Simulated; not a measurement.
**CHMg (doublet): correlated methods under varied settings at distance Mg2–H3 = 2.728 Å**

Aim: run CHMg (doublet) at one geometry under a spread of methods and options, and see what each costs and gives.

Computed with an electronic-structure code, Gaussian basis. Level: the settings change from run to run.

18 further runs of the same task are left out: 5 for a known fault of the program, 10 that didn't finish, 3 set aside as unsound or not needed. Runs told in other sessions of the task aren't counted.

### Step 1. What is computed

The geometry derives from a PBE0/def2-TZVP stationary point (not a proven minimum). One bond is set to the value named and the two fragments are kept rigid.

3 atoms, charge 0, spin multiplicity 2.

Atoms are counted from 1 here; the program's logs count them from 0.

Bond lengths: C1–Mg2 2.097 Å.

Geometry (Å):

```xyz
3

C     0.0000    0.0000   -2.3073
Mg    0.0000    0.0000   -0.2104
H     0.0000    0.0000    2.5176
```

### Step 2. MRCISD+Q(relaxed)(3,5)/6-31G

in.yaml

```yaml
crystal:
  periodic: [false, false, false]
  atoms:
    - {symbol: C, position_ang: [0.000000, 0.000000, -2.307281]}
    - {symbol: Mg, position_ang: [0.000000, 0.000000, -0.210360]}
    - {symbol: H, position_ang: [0.000000, 0.000000, 2.517640]}
basis:
  gaussian: {orbitals: 6-31G}
magnetization: {spin_polarized: false, initial_magnetization: 1}
hamiltonian: {pseudopotentials: {relativity: none}}
correlation: {method: fic_mrcisd_q_relaxed, electrons: all, active_space: {window: {electrons: 3, orbitals: 5}}}
```

On the command line:

```console
> dft run in.yaml --threads 1 --pin off --events-out ev --progress --plain --max-ram 2393MiB
```

Output:

```text
Functional definition: HF
  name "HF"
  cite "Fock, Z. Phys. 61, 126 (1930) doi:10.1007/BF01340294"
  parent pbe
  exchange = exact_x
  correlation = 0
291 factors; integrals over basis functions are off by at most 1.8e-4 eV
mean field evaluation 1: about -6466.8982 eV, gradient 1.5e1 eV
mean field evaluation 2: about -6466.9090 eV, gradient 1.5e1 eV
mean field evaluation 4: about -6468.6837 eV, gradient 7.3e0 eV
mean field evaluation 8: about -6469.2914 eV, gradient 9.2e-2 eV
mean field evaluation 16: about -6465.8383 eV, gradient 1.6e1 eV
mean field evaluation 32: about -6469.2907 eV, gradient 2.9e-6 eV
mean field evaluation 64: about -6469.2899 eV, gradient 2.8e-1 eV
mean field evaluation 96: about -6469.2903 eV, gradient 1.6e-1 eV
mean field -6469.29065793 eV, -237.7420466363 hartree, gradient 3.9e-6 eV, S^2 0.750000; 10 other end points of the search recorded, 0 dependent functions left out
reference -6469.29065793 eV, -237.7420466363 hartree; 10, 9 occupied and 14, 15 virtual orbitals, 291 factors
state -6470.26142183 eV, -237.7777215515 hartree
contracted CI cycle   1: correlation 0.00000000 eV, 0.0000000000 hartree, residual 9.99e0 eV
contracted CI cycle   2: correlation -1.84629834 eV, -0.0678502124 hartree, residual 2.38e0 eV
contracted CI cycle   3: correlation -1.98850588 eV, -0.0730762433 hartree, residual 9.42e-1 eV
contracted CI cycle   4: correlation -2.01756461 eV, -0.0741441320 hartree, residual 4.34e-1 eV
contracted CI cycle   5: correlation -2.02373531 eV, -0.0743709010 hartree, residual 2.93e-1 eV
contracted CI cycle   6: correlation -2.02585790 eV, -0.0744489046 hartree, residual 2.07e-1 eV
contracted CI cycle   7: correlation -2.02705932 eV, -0.0744930560 hartree, residual 1.12e-1 eV
contracted CI cycle   8: correlation -2.02755430 eV, -0.0745112461 hartree, residual 6.93e-2 eV
contracted CI cycle   9: correlation -2.02774600 eV, -0.0745182910 hartree, residual 4.86e-2 eV
contracted CI cycle  10: correlation -2.02783911 eV, -0.0745217127 hartree, residual 3.15e-2 eV
contracted CI cycle  11: correlation -2.02787253 eV, -0.0745229410 hartree, residual 1.79e-2 eV
contracted CI cycle  12: correlation -2.02788057 eV, -0.0745232362 hartree, residual 6.98e-3 eV
contracted CI cycle  13: correlation -2.02788192 eV, -0.0745232861 hartree, residual 3.37e-3 eV
contracted CI cycle  14: correlation -2.02788231 eV, -0.0745233002 hartree, residual 1.85e-3 eV
state -6470.26142183 eV, -237.7777215515 hartree; corrected -6472.46427096 eV, -237.8586747640 hartree
state -6470.12481369 eV, -237.7727012949 hartree
contracted CI cycle   1: correlation 0.00000000 eV, 0.0000000000 hartree, residual 9.22e0 eV
contracted CI cycle   2: correlation -1.73047947 eV, -0.0635939474 hartree, residual 3.07e0 eV
contracted CI cycle   3: correlation -2.02271714 eV, -0.0743334840 hartree, residual 1.52e0 eV
contracted CI cycle   4: correlation -2.08603758 eV, -0.0766604669 hartree, residual 8.03e-1 eV
contracted CI cycle   5: correlation -2.10555813 eV, -0.0773778342 hartree, residual 4.55e-1 eV
contracted CI cycle   6: correlation -2.11307354 eV, -0.0776540202 hartree, residual 2.89e-1 eV
contracted CI cycle   7: correlation -2.11604891 eV, -0.0777633632 hartree, residual 1.85e-1 eV
contracted CI cycle   8: correlation -2.11706189 eV, -0.0778005894 hartree, residual 9.52e-2 eV
contracted CI cycle   9: correlation -2.11729484 eV, -0.0778091502 hartree, residual 4.34e-2 eV
contracted CI cycle  10: correlation -2.11734400 eV, -0.0778109566 hartree, residual 2.08e-2 eV
contracted CI cycle  11: correlation -2.11735776 eV, -0.0778114624 hartree, residual 1.22e-2 eV
contracted CI cycle  12: correlation -2.11736235 eV, -0.0778116310 hartree, residual 7.22e-3 eV
contracted CI cycle  13: correlation -2.11736402 eV, -0.0778116924 hartree, residual 4.71e-3 eV
contracted CI cycle  14: correlation -2.11736467 eV, -0.0778117163 hartree, residual 2.83e-3 eV
contracted CI cycle  15: correlation -2.11736493 eV, -0.0778117260 hartree, residual 1.75e-3 eV
state -6470.12481369 eV, -237.7727012949 hartree; corrected -6472.51667980 eV, -237.8606007533 hartree
state -6470.12481369 eV, -237.7727012949 hartree; corrected -6472.51667980 eV, -237.8606007533 hartree
the orbitals are reached from a further start. From the first start the search ends at -6470.26141808 eV, -237.7777214138 hartree
WARN: the results are in doubt because another end's mean lies 0.137 eV lower, and its corrected mean 0.052 eV higher
Total energy: -6472.51667980 eV, -237.8606007533 hartree
In doubt: another end's mean lies 0.137 eV lower, and its corrected mean 0.052 eV higher
```

Wall time 3.2 s (1 thread of Arm Neoverse V1, shared host).

From the report: 14 determinants; active occupations 1.93, 1.00, 0.06, 0.01, 0.01. Mind the lines of doubt at the end of the log.

### Step 3. CASSCF(1,2)/6-31G

in.yaml

```yaml
crystal:
  periodic: [false, false, false]
  atoms:
    - {symbol: C, position_ang: [0.000000, 0.000000, -2.307281]}
    - {symbol: Mg, position_ang: [0.000000, 0.000000, -0.210360]}
    - {symbol: H, position_ang: [0.000000, 0.000000, 2.517640]}
basis:
  gaussian: {orbitals: 6-31G}
magnetization: {spin_polarized: false, initial_magnetization: 1}
correlation: {active_space: {window: {electrons: 1, orbitals: 2}, states: [{multiplicity: 2, weights: [0.5, 1]}]}}
accuracy: high
output: {forces: true}
```

Same command.

Output:

```text
Functional definition: HF
  name "HF"
  cite "Fock, Z. Phys. 61, 126 (1930) doi:10.1007/BF01340294"
  parent pbe
  exchange = exact_x
  correlation = 0
526 factors; integrals over basis functions are off by at most 3.3e-9 eV
mean field evaluation 1: about -6466.8981 eV, gradient 1.5e1 eV
mean field evaluation 2: about -6466.9091 eV, gradient 1.5e1 eV
mean field evaluation 4: about -6468.6839 eV, gradient 7.3e0 eV
mean field evaluation 8: about -6469.2916 eV, gradient 9.2e-2 eV
mean field evaluation 16: about -6459.6275 eV, gradient 2.6e1 eV
mean field evaluation 32: about -6469.2902 eV, gradient 1.5e-1 eV
mean field evaluation 64: about -6468.8246 eV, gradient 1.3e0 eV
mean field evaluation 96: about -6461.2183 eV, gradient 5.5e0 eV
mean field -6469.29077307 eV, -237.7420508676 hartree, gradient 3.7e-8 eV, S^2 0.750000; 10 other end points of the search recorded, 0 dependent functions left out
reference -6469.29077307 eV, -237.7420508676 hartree; 10, 9 occupied and 14, 15 virtual orbitals, 526 factors
state -6469.29076677 eV, -237.7420506360 hartree
state -6469.29076677 eV, -237.7420506360 hartree
an earlier search ended where averaged states of different weights were degenerate, so these states were given the mean of their weights and the orbitals were optimised with it
the calculation of the forces begins
Total energy: -6469.29076677 eV, -237.7420506360 hartree
Atom 0 at     0.000000     0.000000    -2.307281 Å, force     0.000000     0.000000    -1.459731 eV/Å
Atom 1 at     0.000000     0.000000    -0.210360 Å, force    -0.000000    -0.000000     3.778018 eV/Å
Atom 2 at     0.000000     0.000000     2.517640 Å, force    -0.000000    -0.000000    -2.318288 eV/Å
Dipole moment:    -0.000000    -0.000000    -0.315047 e Å
```

Wall time 0.84 s (1 thread of Arm Neoverse V1, shared host).

From the report: 2 determinants; active occupations (of the averaged states) 0.50, 0.50. With so small a space the active step adds no correlation: the energy is the mean field's.

### Step 4. NEVPT2(3,4)/6-31G

in.yaml: that of step 3 with these lines changed.

```diff
@@ -9,4 +9,3 @@
 magnetization: {spin_polarized: false, initial_magnetization: 1}
-correlation: {active_space: {window: {electrons: 1, orbitals: 2}, states: [{multiplicity: 2, weights: [0.5, 1]}]}}
-accuracy: high
+correlation: {method: sc_nevpt2, electrons: outside_noble_gas, active_space: {window: {electrons: 3, orbitals: 4}}}
 output: {forces: true}
```

Same command.

Output:

```text
Functional definition: HF
  name "HF"
  cite "Fock, Z. Phys. 61, 126 (1930) doi:10.1007/BF01340294"
  parent pbe
  exchange = exact_x
  correlation = 0
291 factors; integrals over basis functions are off by at most 1.8e-4 eV
mean field evaluation 1: about -6466.8982 eV, gradient 1.5e1 eV
mean field evaluation 2: about -6466.9090 eV, gradient 1.5e1 eV
mean field evaluation 4: about -6468.6837 eV, gradient 7.3e0 eV
mean field evaluation 8: about -6469.2914 eV, gradient 9.2e-2 eV
mean field evaluation 16: about -6465.8383 eV, gradient 1.6e1 eV
mean field evaluation 32: about -6469.2907 eV, gradient 2.9e-6 eV
mean field evaluation 64: about -6469.2899 eV, gradient 2.8e-1 eV
mean field evaluation 96: about -6469.2903 eV, gradient 1.6e-1 eV
mean field -6469.29065793 eV, -237.7420466363 hartree, gradient 3.9e-6 eV, S^2 0.750000; 10 other end points of the search recorded, 0 dependent functions left out
reference -6469.29065793 eV, -237.7420466363 hartree; 10, 9 occupied and 14, 15 virtual orbitals, 291 factors
state -6470.25528210 eV, -237.7774959206 hartree
state -6470.25528210 eV, -237.7774959206 hartree; corrected -6471.61781355 eV, -237.8275680278 hartree
state -6469.91431430 eV, -237.7649655849 hartree
state -6469.91431430 eV, -237.7649655849 hartree; corrected -6471.32705734 eV, -237.8168829343 hartree
state -6470.25528210 eV, -237.7774959206 hartree; corrected -6471.61781355 eV, -237.8275680278 hartree
the calculation of the forces begins
Total energy: -6471.61781355 eV, -237.8275680278 hartree
Atom 0 at     0.000000     0.000000    -2.307281 Å, force     0.000000     0.000000    -1.684128 eV/Å
Atom 1 at     0.000000     0.000000    -0.210360 Å, force    -0.000000    -0.000000     3.160802 eV/Å
Atom 2 at     0.000000     0.000000     2.517640 Å, force     0.000000     0.000000    -1.476674 eV/Å
Dipole moment:    -0.000000    -0.000000    -0.077367 e Å
```

It took 1.3 s on 1 thread of Arm Neoverse V1, shared host.

From the report: 12 determinants; active occupations 1.83, 1.00, 0.17, 0.00.

### Step 5. CCSD on ROHF/aug-cc-pVDZ

in.yaml

```yaml
crystal:
  periodic: [false, false, false]
  atoms:
    - {symbol: C, position_ang: [0.000000, 0.000000, -2.307281]}
    - {symbol: Mg, position_ang: [0.000000, 0.000000, -0.210360]}
    - {symbol: H, position_ang: [0.000000, 0.000000, 2.517640]}
basis:
  gaussian: {orbitals: aug-cc-pVDZ}
magnetization: {spin_polarized: false, initial_magnetization: 1}
correlation: {method: ccsd, electrons: outside_noble_gas, diis_vectors: 2}
output: {forces: true}
```

The command is unchanged.

Output:

```text
Functional definition: HF
  name "HF"
  cite "Fock, Z. Phys. 61, 126 (1930) doi:10.1007/BF01340294"
  parent pbe
  exchange = exact_x
  correlation = 0
586 factors; integrals over basis functions are off by at most 8.2e-4 eV
mean field evaluation 1: about -6468.4477 eV, gradient 1.3e1 eV
mean field evaluation 2: about -6468.4483 eV, gradient 1.3e1 eV
mean field evaluation 4: about -6469.8212 eV, gradient 6.4e0 eV
mean field evaluation 8: about -6470.3024 eV, gradient 1.3e-1 eV
mean field evaluation 16: about -6469.8202 eV, gradient 6.4e0 eV
mean field evaluation 32: about -6463.5521 eV, gradient 2.3e1 eV
mean field evaluation 64: about -6470.1342 eV, gradient 4.8e0 eV
mean field evaluation 96: about -6467.3156 eV, gradient 7.9e0 eV
mean field evaluation 128: about -6458.6118 eV, gradient 1.7e0 eV
mean field evaluation 160: about -6468.4199 eV, gradient 1.2e-2 eV
mean field evaluation 192: about -6470.2884 eV, gradient 7.9e-1 eV
mean field evaluation 224: about -6461.3494 eV, gradient 2.0e0 eV
mean field evaluation 256: about -6466.2525 eV, gradient 1.1e1 eV
mean field evaluation 288: about -6468.3087 eV, gradient 4.5e-2 eV
mean field evaluation 320: about -6470.3026 eV, gradient 2.7e-3 eV
mean field evaluation 352: about -6469.3775 eV, gradient 4.7e-3 eV
mean field evaluation 384: about -6466.7530 eV, gradient 3.6e0 eV
mean field evaluation 416: about -6469.3775 eV, gradient 5.0e-2 eV
mean field evaluation 448: about -6468.0102 eV, gradient 4.5e0 eV
mean field evaluation 480: about -6469.2941 eV, gradient 2.4e0 eV
mean field evaluation 512: about -6467.9059 eV, gradient 5.2e0 eV
mean field evaluation 544: about -6462.0966 eV, gradient 2.3e0 eV
mean field evaluation 576: about -6470.3026 eV, gradient 2.8e-2 eV
mean field -6470.30263888 eV, -237.7792362501 hartree, gradient 7.3e-7 eV, S^2 0.750000; 14 other end points of the search recorded, 0 dependent functions left out
mean field evaluation 608: about -6470.6852 eV, gradient 1.8e-4 eV
mean field evaluation 640: about -6471.4758 eV, gradient 6.8e-1 eV
mean field evaluation 672: about -6470.3999 eV, gradient 3.1e-2 eV
mean field evaluation 704: about -6471.4911 eV, gradient 4.8e-1 eV
mean field evaluation 736: about -6471.4579 eV, gradient 1.6e-1 eV
mean field evaluation 768: about -6471.4876 eV, gradient 1.5e0 eV
determinant -6470.30263888 eV, -237.7792362501 hartree, with singles and doubles -6474.74477490 eV, -237.9424817378 hartree
determinant -6469.37750094 eV, -237.7452380578 hartree, with singles and doubles -6473.91308046 eV, -237.9119175311 hartree
determinant -6468.41990970 eV, -237.7100472291 hartree, with singles and doubles -6473.52447460 eV, -237.8976365290 hartree
determinant -6468.30873693 eV, -237.7059617050 hartree, with singles and doubles -6473.13128801 eV, -237.8831871885 hartree
determinant -6466.83034660 eV, -237.6516318625 hartree, with singles and doubles -6471.02154225 eV, -237.8056554616 hartree
unrestricted determinant -6471.58549687 eV, -237.8263804119 hartree, S^2 2.6174
6 core orbitals not correlated: weight in the atoms' cores, before any rotation towards them, 1.000 or more for the frozen orbitals, at most 0.000 for the correlated occupied ones
reference -6470.30263888 eV, -237.7792362501 hartree; 4, 3 occupied and 49, 50 virtual orbitals, 586 factors
second order -3.22472629 eV of doubles, -0.06251673 eV of singles
cycle   1  -4.39660512 eV  change   -7.0e-2 eV  update   2.3e-2
cycle   2  -4.40563830 eV  change   -9.0e-3 eV  update   7.7e-3
cycle   3  -4.40896322 eV  change   -3.3e-3 eV  update   4.4e-3
cycle   4  -4.41215410 eV  change   -3.2e-3 eV  update   2.8e-3
cycle   5  -4.41412069 eV  change   -2.0e-3 eV  update   2.0e-3
cycle   6  -4.41588197 eV  change   -1.8e-3 eV  update   1.4e-3
cycle   7  -4.41688996 eV  change   -1.0e-3 eV  update   8.3e-4
cycle   8  -4.41716451 eV  change   -2.7e-4 eV  update   4.6e-4
cycle   9  -4.41726738 eV  change   -1.0e-4 eV  update   2.7e-4
cycle  10  -4.41721384 eV  change    5.4e-5 eV  update   1.6e-4
cycle  11  -4.41715598 eV  change    5.8e-5 eV  update   1.1e-4
cycle  12  -4.41709526 eV  change    6.1e-5 eV  update   8.6e-5
cycle  13  -4.41704132 eV  change    5.4e-5 eV  update   6.7e-5
cycle  14  -4.41698423 eV  change    5.7e-5 eV  update   5.4e-5
cycle  15  -4.41694269 eV  change    4.2e-5 eV  update   4.0e-5
cycle  16  -4.41691829 eV  change    2.4e-5 eV  update   2.8e-5
cycle  17  -4.41690581 eV  change    1.2e-5 eV  update   2.0e-5
cycle  18  -4.41690385 eV  change    2.0e-6 eV  update   1.3e-5
cycle  19  -4.41690543 eV  change   -1.6e-6 eV  update   9.6e-6
cycle  20  -4.41690806 eV  change   -2.6e-6 eV  update   7.3e-6
cycle  21  -4.41691051 eV  change   -2.4e-6 eV  update   5.6e-6
cycle  22  -4.41691303 eV  change   -2.5e-6 eV  update   4.4e-6
cycle  23  -4.41691496 eV  change   -1.9e-6 eV  update   3.4e-6
cycle  24  -4.41691613 eV  change   -1.2e-6 eV  update   2.6e-6
cycle  25  -4.41691704 eV  change   -9.2e-7 eV  update   2.0e-6
cycle  26  -4.41691761 eV  change   -5.7e-7 eV  update   1.5e-6
cycle  27  -4.41691784 eV  change   -2.3e-7 eV  update   1.1e-6
cycle  28  -4.41691794 eV  change   -9.4e-8 eV  update   9.0e-7
cycle  29  -4.41691818 eV  change   -2.4e-7 eV  update   6.9e-7
cycle  30  -4.41691826 eV  change   -8.1e-8 eV  update   5.4e-7
cycle  31  -4.41691841 eV  change   -1.4e-7 eV  update   4.2e-7
the calculation of the forces begins
Total energy: -6474.71955728 eV, -237.9415550076 hartree
Atom 0 at     0.000000     0.000000    -2.307281 Å, force    -0.000000    -0.000000    -1.330086 eV/Å
Atom 1 at     0.000000     0.000000    -0.210360 Å, force     0.000000     0.000000     3.065985 eV/Å
Atom 2 at     0.000000     0.000000     2.517640 Å, force     0.000000    -0.000000    -1.735899 eV/Å
Dipole moment:     0.000000    -0.000000    -0.256894 e Å
```

It took 12 s on 1 thread of Arm Neoverse V1, shared host.

From the report: correlation -4.4169 eV; T1 0.033; largest double amplitude 0.11.

(Part 1 of 2 ends here.)
